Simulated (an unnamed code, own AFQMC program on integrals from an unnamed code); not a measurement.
# Al2H2 (quintet): AFQMC on the coupled-cluster ladder, cc-pVDZ

Aim: compute Al2H2 (quintet) with auxiliary-field quantum Monte Carlo on the same integrals as coupled cluster, and set the energies side by side.


The runs, in order: PBE (unrestricted); r2SCAN (unrestricted); PBE0 (unrestricted); B3LYP (unrestricted); CCSD(T) on UHF; wB97M-V (unrestricted); B2PLYP (unrestricted); CCSDT(Q) on UHF; CCSD(T) on UHF; CCSD(T) on UHF; PBE (unrestricted); r2SCAN (unrestricted); PBE0 (unrestricted); B3LYP (unrestricted); wB97M-V (unrestricted); B2PLYP (unrestricted); Phaseless AFQMC, CISD trial on UHF.

7 further runs of the same task are left out: 7 that didn't finish.

**1. The system**

The geometry is a PBE0/def2-TZVP stationary point (not a proven minimum) of the parent state, kept for this charge and spin.

4 atoms, charge 0, spin multiplicity 5.

Atoms are counted from 1 here; the program's logs count them from 0.

Bond lengths: Al1–Al2 2.300 Å, Al1–H3 1.575 Å, Al2–H4 1.575 Å. Angles: Al2–Al1–H3 180.0°, Al1–Al2–H4 180.0°.

**2. PBE (unrestricted)**

Input file in.yaml:

```yaml
crystal:
  periodic: [false, false, false]
  atoms:
    - {symbol: Al, position_ang: [0.000000, 0.000000, 1.150006]}
    - {symbol: Al, position_ang: [0.000000, 0.000000, -1.150006]}
    - {symbol: H, position_ang: [0.000000, 0.000000, 2.724549]}
    - {symbol: H, position_ang: [0.000000, 0.000000, -2.724549]}
basis:
  gaussian: {orbitals: cc-pVDZ}
magnetization: {spin_polarized: true, initial_magnetization: 4}
hamiltonian: {xc: {name: PBE}}
output: {orbitals: {seedname: orbitals}}
```

Run with:

```
dft run in.yaml --threads 1 --pin off --events-out ev --progress --plain --max-ram 5632MiB --backend cpu
```

Standard output:

```text
Functional definition: PBE
  name "PBE"
  cite "Perdew, Burke & Ernzerhof, Phys. Rev. Lett. 77, 3865 (1996) doi:10.1103/PhysRevLett.77.3865"
  parent pbe
  parameter kappa = 0.804
  parameter beta = 0.06672455060314922
  exchange = pbe_x(kappa = kappa, mu = beta*pi^2/3)
  correlation = pbe_c(beta = beta)
448 factors; integrals over basis functions are off by at most 1.0e-3 eV
mean field evaluation 1: about -13211.5700 eV, gradient 6.4e0 eV
mean field evaluation 2: about -13211.7512 eV, gradient 4.4e0 eV
mean field evaluation 4: about -13211.9864 eV, gradient 1.6e-1 eV
mean field evaluation 8: about -13211.9846 eV, gradient 1.1e-2 eV
mean field evaluation 16: about -13210.9636 eV, gradient 2.1e0 eV
mean field -13211.98464531 eV, -485.5314803102 hartree, gradient 3.3e-5 eV, S^2 6.003146; 3 other end points of the search recorded, 0 dependent functions left out
reference -13211.98468977 eV, -485.5314819442 hartree; 16, 12 occupied and 30, 34 virtual orbitals, 448 factors
Total energy: -13211.98468977 eV, -485.5314819442 hartree
```

Run time: 1.4 s. Hardware: 1 thread of AMD EPYC 7R13 (Zen 3), shared host; peak memory 1.5 GiB.

From the report: ⟨S²⟩ of the determinant 6.003 (pure quintet: 6.00).

**3. r2SCAN (unrestricted)**

in.yaml: that of step 2 with these lines changed.

```diff
@@ -10,3 +10,2 @@
 magnetization: {spin_polarized: true, initial_magnetization: 4}
-hamiltonian: {xc: {name: PBE}}
-output: {orbitals: {seedname: orbitals}}
+hamiltonian: {xc: {name: r2SCAN}}
```

Launched as before.

Standard output:

```text
Functional definition: r2SCAN
  name "r2SCAN"
  cite "Furness, Kaplan, Ning, Perdew & Sun, J. Phys. Chem. Lett. 11, 8208 (2020) doi:10.1021/acs.jpclett.0c02405"
  cite "Furness, Kaplan, Ning, Perdew & Sun, J. Phys. Chem. Lett. 11, 9248 (2020) doi:10.1021/acs.jpclett.0c03077"
  parent r2scan
  parameter k0 = 0.174
  parameter k1 = 0.065
  parameter a1 = 4.9479
  exchange = r2scan_x(k0 = k0, k1 = k1, a1 = a1)
  correlation = r2scan_c
448 factors; integrals over basis functions are off by at most 1.0e-3 eV
mean field evaluation 1: about -13217.6589 eV, gradient 5.6e0 eV
mean field evaluation 2: about -13217.8441 eV, gradient 3.4e0 eV
mean field evaluation 4: about -13218.0013 eV, gradient 2.1e-1 eV
mean field evaluation 8: about -13218.0028 eV, gradient 2.1e-2 eV
mean field evaluation 16: about -13216.9238 eV, gradient 2.4e0 eV
mean field -13218.00275608 eV, -485.7526418020 hartree, gradient 7.5e-5 eV, S^2 6.008320; 3 other end points of the search recorded, 0 dependent functions left out
reference -13218.00277270 eV, -485.7526424128 hartree; 16, 12 occupied and 30, 34 virtual orbitals, 448 factors
Total energy: -13218.00277270 eV, -485.7526424128 hartree
```

Run time: 3.3 s. Hardware: 1 thread of AMD EPYC 7R13 (Zen 3), shared host; peak memory 1.5 GiB.

From the report: ⟨S²⟩ of the determinant 6.008 (pure quintet: 6.00).

**4. PBE0 (unrestricted)**

in.yaml: that of step 3 with these lines changed.

```diff
@@ -10,2 +10,3 @@
 magnetization: {spin_polarized: true, initial_magnetization: 4}
-hamiltonian: {xc: {name: r2SCAN}}
+hamiltonian: {xc: {name: PBE0}}
+output: {orbitals: {seedname: orbitals}}
```

The command is unchanged.

Standard output:

```text
Functional definition: PBE0
  name "PBE0"
  cite "Adamo & Barone, J. Chem. Phys. 110, 6158 (1999) doi:10.1063/1.478522"
  cite "Perdew, Burke & Ernzerhof, Phys. Rev. Lett. 77, 3865 (1996) doi:10.1103/PhysRevLett.77.3865"
  parent pbe
  parameter a = 0.25
  parameter kappa = 0.804
  parameter beta = 0.06672455060314922
  exchange = (1 - a)*pbe_x(kappa = kappa, mu = beta*pi^2/3) + a*exact_x
  correlation = pbe_c(beta = beta)
448 factors; integrals over basis functions are off by at most 1.0e-3 eV
mean field evaluation 1: about -13212.8425 eV, gradient 3.9e0 eV
mean field evaluation 2: about -13213.0247 eV, gradient 1.0e0 eV
mean field evaluation 4: about -13213.1031 eV, gradient 9.5e-1 eV
mean field evaluation 8: about -13213.1196 eV, gradient 2.4e-2 eV
mean field evaluation 16: about -13213.1196 eV, gradient 4.7e-5 eV
mean field -13213.11960716 eV, -485.5731893891 hartree, gradient 1.8e-5 eV, S^2 6.006142; 1 other end points of the search recorded, 0 dependent functions left out
reference -13213.11964029 eV, -485.5731906064 hartree; 16, 12 occupied and 30, 34 virtual orbitals, 448 factors
Total energy: -13213.11964029 eV, -485.5731906064 hartree
```

It took 1.2 s on 1 thread of AMD EPYC 7R13 (Zen 3), shared host; peak memory 1.5 GiB.

From the report: ⟨S²⟩ of the determinant 6.006 (pure quintet: 6.00).

**5. B3LYP (unrestricted)**

in.yaml: that of step 4 with these lines changed.

```diff
@@ -10,3 +10,2 @@
 magnetization: {spin_polarized: true, initial_magnetization: 4}
-hamiltonian: {xc: {name: PBE0}}
-output: {orbitals: {seedname: orbitals}}
+hamiltonian: {xc: {name: B3LYP}}
```

Launched as before.

Standard output, cut to the lines that bear on the results:

```text
Functional definition: B3LYP
  name "B3LYP"
  cite "Stephens, Devlin, Chabalowski & Frisch, J. Phys. Chem. 98, 11623 (1994) doi:10.1021/j100096a001"
  cite "Becke, Phys. Rev. A 38, 3098 (1988) doi:10.1103/PhysRevA.38.3098"
  cite "Lee, Yang & Parr, Phys. Rev. B 37, 785 (1988) doi:10.1103/PhysRevB.37.785"
  cite "Vosko, Wilk & Nusair, Can. J. Phys. 58, 1200 (1980) doi:10.1139/p80-159"
[...]
448 factors; integrals over basis functions are off by at most 1.0e-3 eV
[...]
mean field -13220.30927607 eV, -485.8374048481 hartree, gradient 5.0e-6 eV, S^2 6.006019; 1 other end points of the search recorded, 0 dependent functions left out
reference -13220.30951036 eV, -485.8374134581 hartree; 16, 12 occupied and 30, 34 virtual orbitals, 448 factors
Total energy: -13220.30951036 eV, -485.8374134581 hartree
```

Wall time 1 s (1 thread of AMD EPYC 7R13 (Zen 3), shared host); peak memory 1.5 GiB.

From the report: ⟨S²⟩ of the determinant 6.006 (pure quintet: 6.00).

**6. CCSD(T) on UHF**

in.yaml: that of step 5 with these lines changed.

```diff
@@ -10,2 +10,2 @@
 magnetization: {spin_polarized: true, initial_magnetization: 4}
-hamiltonian: {xc: {name: B3LYP}}
+correlation: {method: ccsd_t, electrons: outside_noble_gas, hamiltonian_folder: ham}
```

Run with:

```
dft run in.yaml --threads 1 --pin off --events-out ev --progress --plain --max-ram 16896MiB --backend cuda --devices 0, --max-vram 18GiB
```

Standard output, cut to the lines that bear on the results:

```text
Functional definition: HF
  name "HF"
  cite "Fock, Z. Phys. 61, 126 (1930) doi:10.1007/BF01340294"
  parent pbe
[...]
448 factors; integrals over basis functions are off by at most 1.0e-3 eV
[...]
mean field -13191.15198694 eV, -484.7658942360 hartree, gradient 2.3e-6 eV, S^2 6.022238; 7 other end points of the search recorded, 0 dependent functions left out
determinant -13191.15198694 eV, -484.7658942360 hartree, with singles and doubles -13194.45504360 eV, -484.8872793295 hartree
determinant -13190.24830925 eV, -484.7326846934 hartree, with singles and doubles -13193.53659041 eV, -484.8535267971 hartree
determinant -13188.26287784 eV, -484.6597214351 hartree, with singles and doubles -13191.57294333 eV, -484.7813640981 hartree
determinant -13188.22363719 eV, -484.6582793677 hartree, with singles and doubles -13191.67283703 eV, -484.7850351238 hartree
10 core orbitals not correlated: weight in the atoms' cores, before any rotation towards them, 1.000 or more for the frozen orbitals, at most 0.000 for the correlated occupied ones
reference -13191.15198694 eV, -484.7658942360 hartree; 6, 2 occupied and 30, 34 virtual orbitals, 448 factors
second order -2.35888166 eV of doubles, -0.00000000 eV of singles
cycle   1  -3.30290973 eV  change    1.5e-4 eV  update   1.7e-3
[...]
cycle   9  -3.30403110 eV  change    1.8e-6 eV  update   1.8e-6
perturbative correction -0.13482968 eV, -0.0049548995 hartree
Total energy: -13194.59084772 eV, -484.8922700388 hartree
```

It took 11 s on 1 × NVIDIA H100 80GB HBM3 with 1 thread of AMD EPYC 7R13 (Zen 3), shared host; peak host memory 1.5 GiB.

From the report: ⟨S²⟩ of the determinant 6.022 (pure quintet: 6.00); correlation -3.4389 eV; T1 0.051; largest double amplitude 0.08.

This run also writes the integrals to the folder ham.

**7. wB97M-V (unrestricted)**

in.yaml: that of step 6 with these lines changed.

```diff
@@ -10,2 +10,3 @@
 magnetization: {spin_polarized: true, initial_magnetization: 4}
-correlation: {method: ccsd_t, electrons: outside_noble_gas, hamiltonian_folder: ham}
+hamiltonian: {xc: {name: wB97M-V}}
+output: {orbitals: {seedname: orbitals}}
```

Run with:

```
dft run in.yaml --threads 1 --pin off --events-out ev --progress --plain --max-ram 5632MiB --backend cpu
```

Standard output, cut to the lines that bear on the results:

```text
Functional definition: wB97M-V
  name "wB97M-V"
  cite "Mardirossian & Head-Gordon, J. Chem. Phys. 144, 214110 (2016) doi:10.1063/1.4952647"
  cite "Becke, J. Chem. Phys. 107, 8554 (1997) doi:10.1063/1.475007"
  cite "Vydrov & Van Voorhis, J. Chem. Phys. 133, 244103 (2010) doi:10.1063/1.3521275"
  # Of w^i u^j: cxij and so on, Table III.
[...]
  gx(w, u) = 1 - cx + cx01*u + cx10*w
  gss(w, u) = css00 + css04*u^4 + css10*w + css20*w^2 + css43*w^4*u^3
  gos(w, u) = cos00 + cos10*w + (cos20 + cos21*u)*w^2 + (cos60 + cos61*u)*w^6
[...]
      + integral(e_c_pw_mod_opposite_spin*gos(b97_w_opposite, b97_u_opposite)) + vv10(b, c)
448 factors; integrals over basis functions are off by at most 1.0e-3 eV
171 factors; integrals over basis functions are off by at most 2.1e-5 eV
[...]
mean field -13217.57218924 eV, -485.7368187624 hartree, gradient 1.9e-5 eV, S^2 6.004613; 1 other end points of the search recorded, 0 dependent functions left out
reference -13217.57223087 eV, -485.7368202922 hartree; 16, 12 occupied and 30, 34 virtual orbitals, 448 factors
Total energy: -13217.57223087 eV, -485.7368202922 hartree
```

Run time: 4.8 s. Hardware: 1 thread of AMD EPYC 7R13 (Zen 3), shared host; peak memory 1.5 GiB.

From the report: ⟨S²⟩ of the determinant 6.005 (pure quintet: 6.00).

**8. B2PLYP (unrestricted)**

in.yaml: that of step 7 with these lines changed.

```diff
@@ -10,3 +10,3 @@
 magnetization: {spin_polarized: true, initial_magnetization: 4}
-hamiltonian: {xc: {name: wB97M-V}}
-output: {orbitals: {seedname: orbitals}}
+hamiltonian: {xc: {name: B2PLYP}}
+correlation: {electrons: outside_noble_gas}
```

The command is unchanged.

Standard output, cut to the lines that bear on the results:

```text
Functional definition: B2PLYP
  name "B2PLYP"
  cite "Grimme, J. Chem. Phys. 124, 034108 (2006) doi:10.1063/1.2148954"
  cite "Becke, Phys. Rev. A 38, 3098 (1988) doi:10.1103/PhysRevA.38.3098"
  cite "Lee, Yang & Parr, Phys. Rev. B 37, 785 (1988) doi:10.1103/PhysRevB.37.785"
[...]
448 factors; integrals over basis functions are off by at most 1.0e-3 eV
[...]
mean field -13211.36987694 eV, -485.5088879896 hartree, gradient 9.5e-7 eV, S^2 6.013009; 2 other end points of the search recorded, 0 dependent functions left out
10 core orbitals not correlated: weight in the atoms' cores, before any rotation towards them, 1.000 or more for the frozen orbitals, at most 0.000 for the correlated occupied ones
reference -13211.37002435 eV, -485.5088934066 hartree; 6, 2 occupied and 30, 34 virtual orbitals, 448 factors
second order -3.43390979 eV of doubles, -0.00000000 eV of singles
Total energy: -13212.29717999 eV, -485.5429657480 hartree
```

It took 1.2 s on 1 thread of AMD EPYC 7R13 (Zen 3), shared host; peak memory 1.5 GiB.

From the report: ⟨S²⟩ of the determinant 6.013 (pure quintet: 6.00).

**9. CCSDT(Q) on UHF**

in.yaml: that of step 8 with these lines changed.

```diff
@@ -10,3 +10,2 @@
 magnetization: {spin_polarized: true, initial_magnetization: 4}
-hamiltonian: {xc: {name: B2PLYP}}
-correlation: {electrons: outside_noble_gas}
+correlation: {method: ccsdt_q, electrons: outside_noble_gas}
```

Run with:

```
dft run in.yaml --threads 1 --pin off --events-out ev --progress --plain --max-ram 16896MiB --backend cuda --devices 0, --max-vram 18GiB
```

Standard output, cut to the lines that bear on the results:

```text
Functional definition: HF
  name "HF"
  cite "Fock, Z. Phys. 61, 126 (1930) doi:10.1007/BF01340294"
  parent pbe
[...]
842 factors; integrals over basis functions are off by at most 1.2e-7 eV
[...]
mean field -13191.15206524 eV, -484.7658971137 hartree, gradient 2.3e-6 eV, S^2 6.022238; 7 other end points of the search recorded, 0 dependent functions left out
determinant -13191.15206524 eV, -484.7658971137 hartree, with singles and doubles -13194.45510846 eV, -484.8872817130 hartree
determinant -13190.24838293 eV, -484.7326874010 hartree, with singles and doubles -13193.53664824 eV, -484.8535289224 hartree
determinant -13188.26303680 eV, -484.6597272765 hartree, with singles and doubles -13191.57305132 eV, -484.7813680665 hartree
determinant -13188.22370486 eV, -484.6582818545 hartree, with singles and doubles -13191.67290299 eV, -484.7850375479 hartree
10 core orbitals not correlated: weight in the atoms' cores, before any rotation towards them, 1.000 or more for the frozen orbitals, at most 0.000 for the correlated occupied ones
reference -13191.15206524 eV, -484.7658971137 hartree; 6, 2 occupied and 30, 34 virtual orbitals, 842 factors
second order -2.35887988 eV of doubles, -0.00000000 eV of singles
cycle   1  -2.91557910 eV  change   -5.6e-1 eV  update   8.9e-2
[...]
cycle  18  -3.49928981 eV  change   -3.9e-7 eV  update   6.1e-7
perturbative correction -0.00943816 eV, -0.0003468460 hartree
Total energy: -13194.66079322 eV, -484.8948404886 hartree
```

Run time: 14 s. Hardware: 1 × NVIDIA H100 80GB HBM3 with 1 thread of AMD EPYC 7R13 (Zen 3), shared host; peak host memory 1.5 GiB.

From the report: ⟨S²⟩ of the determinant 6.022 (pure quintet: 6.00); correlation -3.5087 eV; T1 0.059; largest double amplitude 0.11.

**10. CCSD(T) on UHF**

in.yaml: that of step 9 with these lines changed.

```diff
@@ -8,4 +8,4 @@
 basis:
-  gaussian: {orbitals: cc-pVDZ}
+  gaussian: {orbitals: def2-TZVPP}
 magnetization: {spin_polarized: true, initial_magnetization: 4}
-correlation: {method: ccsdt_q, electrons: outside_noble_gas}
+correlation: {method: ccsd_t, electrons: outside_noble_gas}
```

The command is unchanged.

Standard output, cut to the lines that bear on the results:

```text
Functional definition: HF
  name "HF"
  cite "Fock, Z. Phys. 61, 126 (1930) doi:10.1007/BF01340294"
  parent pbe
[...]
662 factors; integrals over basis functions are off by at most 1.8e-3 eV
[...]
mean field -13191.58111793 eV, -484.7816645092 hartree, gradient 2.2e-6 eV, S^2 6.022360; 5 other end points of the search recorded, 0 dependent functions left out
determinant -13191.58111793 eV, -484.7816645092 hartree, with singles and doubles -13195.38158385 eV, -484.9213290556 hartree
determinant -13190.61688217 eV, -484.7462294985 hartree, with singles and doubles -13194.42261934 eV, -484.8860877597 hartree
determinant -13189.22107311 eV, -484.6949344615 hartree, with singles and doubles -13192.91954399 eV, -484.8308507595 hartree
determinant -13188.58071862 eV, -484.6714018682 hartree, with singles and doubles -13192.59398978 eV, -484.8188868631 hartree
10 core orbitals not correlated: weight in the atoms' cores, before any rotation towards them, 1.000 or more for the frozen orbitals, at most 0.000 for the correlated occupied ones
reference -13191.58111793 eV, -484.7816645092 hartree; 6, 2 occupied and 96, 100 virtual orbitals, 662 factors
second order -2.84222133 eV of doubles, -0.00000000 eV of singles
cycle   1  -3.70670107 eV  change   -2.5e-1 eV  update   2.6e-2
[...]
cycle  10  -3.74217535 eV  change   -2.6e-6 eV  update   7.4e-6
perturbative correction -0.18344324 eV, -0.0067414146 hartree
Total energy: -13195.50673652 eV, -484.9259283313 hartree
```

Run time: 9 s. Hardware: 1 × NVIDIA H100 80GB HBM3 with 1 thread of AMD EPYC 7R13 (Zen 3), shared host; peak host memory 1.5 GiB.

From the report: ⟨S²⟩ of the determinant 6.022 (pure quintet: 6.00); correlation -3.9256 eV; T1 0.049; largest double amplitude 0.07.

**11. CCSD(T) on UHF**

in.yaml: that of step 10 with these lines changed.

```diff
@@ -8,3 +8,3 @@
 basis:
-  gaussian: {orbitals: def2-TZVPP}
+  gaussian: {orbitals: "def2-QZVPP.json"}
 magnetization: {spin_polarized: true, initial_magnetization: 4}
```

The command is unchanged.

Standard output, cut to the lines that bear on the results:

```text
Functional definition: HF
  name "HF"
  cite "Fock, Z. Phys. 61, 126 (1930) doi:10.1007/BF01340294"
  parent pbe
[...]
1164 factors; integrals over basis functions are off by at most 1.1e-3 eV
[...]
mean field -13191.96498318 eV, -484.7957712968 hartree, gradient 2.3e-6 eV, S^2 6.022427; 7 other end points of the search recorded, 0 dependent functions left out
determinant -13191.96498318 eV, -484.7957712968 hartree, with singles and doubles -13195.96487880 eV, -484.9427647497 hartree
determinant -13191.02747638 eV, -484.7613185574 hartree, with singles and doubles -13195.02411647 eV, -484.9081923716 hartree
determinant -13190.06662104 eV, -484.7260077751 hartree, with singles and doubles -13193.87594139 eV, -484.8659977157 hartree
determinant -13188.97148339 eV, -484.6857622085 hartree, with singles and doubles -13193.19430731 eV, -484.8409481254 hartree
10 core orbitals not correlated: weight in the atoms' cores, before any rotation towards them, 1.000 or more for the frozen orbitals, at most 0.000 for the correlated occupied ones
reference -13191.96498318 eV, -484.7957712968 hartree; 6, 2 occupied and 184, 188 virtual orbitals, 1164 factors
second order -3.03311070 eV of doubles, -0.00000000 eV of singles
cycle   1  -3.84013928 eV  change   -3.1e-1 eV  update   3.0e-2
[...]
cycle  10  -3.88392074 eV  change   -9.5e-7 eV  update   9.1e-6
perturbative correction -0.20458655 eV, -0.0075184169 hartree
Total energy: -13196.05349046 eV, -484.9460211681 hartree
```

It took 19 s on 1 × NVIDIA H100 80GB HBM3 with 1 thread of AMD EPYC 7R13 (Zen 3), shared host; peak host memory 1.5 GiB.

From the report: ⟨S²⟩ of the determinant 6.022 (pure quintet: 6.00); correlation -4.0885 eV; T1 0.050; largest double amplitude 0.07.

**12. PBE (unrestricted)**

in.yaml: that of step 11 with these lines changed.

```diff
@@ -8,4 +8,5 @@
 basis:
-  gaussian: {orbitals: "def2-QZVPP.json"}
+  gaussian: {orbitals: def2-TZVP}
 magnetization: {spin_polarized: true, initial_magnetization: 4}
-correlation: {method: ccsd_t, electrons: outside_noble_gas}
+hamiltonian: {xc: {name: PBE}}
+output: {orbitals: {seedname: orbitals}}
```

Run with:

```
dft run in.yaml --threads 1 --pin off --events-out ev --progress --plain --max-ram 5632MiB --backend cpu
```

Standard output:

```text
Functional definition: PBE
  name "PBE"
  cite "Perdew, Burke & Ernzerhof, Phys. Rev. Lett. 77, 3865 (1996) doi:10.1103/PhysRevLett.77.3865"
  parent pbe
  parameter kappa = 0.804
  parameter beta = 0.06672455060314922
  exchange = pbe_x(kappa = kappa, mu = beta*pi^2/3)
  correlation = pbe_c(beta = beta)
606 factors; their error is unknown
mean field evaluation 1: about -13211.9742 eV, gradient 7.9e0 eV
mean field evaluation 2: about -13212.2122 eV, gradient 5.6e0 eV
mean field evaluation 4: about -13212.5534 eV, gradient 2.8e-1 eV
mean field evaluation 8: about -13212.5460 eV, gradient 2.3e-2 eV
mean field evaluation 16: about -13211.4516 eV, gradient 2.4e0 eV
mean field -13212.54597765 eV, -485.5521088932 hartree, gradient 3.1e-5 eV, S^2 6.003415; 3 other end points of the search recorded, 0 dependent functions left out
reference -13212.54602413 eV, -485.5521106013 hartree; 16, 12 occupied and 70, 74 virtual orbitals, 606 factors
Total energy: -13212.54602413 eV, -485.5521106013 hartree
```

Wall time 2.6 s (1 thread of AMD EPYC 7R13 (Zen 3), shared host); peak memory 1.5 GiB.

From the report: ⟨S²⟩ of the determinant 6.003 (pure quintet: 6.00).

**13. r2SCAN (unrestricted)**

in.yaml: that of step 12 with these lines changed.

```diff
@@ -10,3 +10,2 @@
 magnetization: {spin_polarized: true, initial_magnetization: 4}
-hamiltonian: {xc: {name: PBE}}
-output: {orbitals: {seedname: orbitals}}
+hamiltonian: {xc: {name: r2SCAN}}
```

Launched as before.

Standard output:

```text
Functional definition: r2SCAN
  name "r2SCAN"
  cite "Furness, Kaplan, Ning, Perdew & Sun, J. Phys. Chem. Lett. 11, 8208 (2020) doi:10.1021/acs.jpclett.0c02405"
  cite "Furness, Kaplan, Ning, Perdew & Sun, J. Phys. Chem. Lett. 11, 9248 (2020) doi:10.1021/acs.jpclett.0c03077"
  parent r2scan
  parameter k0 = 0.174
  parameter k1 = 0.065
  parameter a1 = 4.9479
  exchange = r2scan_x(k0 = k0, k1 = k1, a1 = a1)
  correlation = r2scan_c
606 factors; their error is unknown
mean field evaluation 1: about -13218.0391 eV, gradient 6.9e0 eV
mean field evaluation 2: about -13218.3006 eV, gradient 4.3e0 eV
mean field evaluation 4: about -13218.5109 eV, gradient 3.6e-1 eV
mean field evaluation 8: about -13218.5071 eV, gradient 4.1e-2 eV
mean field evaluation 16: about -13218.5072 eV, gradient 3.5e-5 eV
mean field -13218.50716492 eV, -485.7711784850 hartree, gradient 1.9e-5 eV, S^2 6.009069; 0 other end points of the search recorded, 0 dependent functions left out
reference -13218.50718246 eV, -485.7711791293 hartree; 16, 12 occupied and 70, 74 virtual orbitals, 606 factors
Total energy: -13218.50718246 eV, -485.7711791293 hartree
```

It took 3.3 s on 1 thread of AMD EPYC 7R13 (Zen 3), shared host; peak memory 1.5 GiB.

From the report: ⟨S²⟩ of the determinant 6.009 (pure quintet: 6.00).

(Continued in part 2 of 2.)
